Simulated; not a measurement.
With r²SCAN in a plane-wave PAW code, Na in the bcc (W type) structure (Im-3m) relaxes to a = 4.224 Å.

Electronic character: metallic (no gap).

Measured, for comparison: a (Å) 4.214 [static lattice; 0 K; as given in Daniel Mejia-Rodriguez, S. B. Trickey, Physical review. B. (2018), arXiv:1807.09216] against 4.224. The calculation is for a static lattice.

Symmetry was held in the r²SCAN relaxation.

Potentials: the later of the program's two PAW sets.
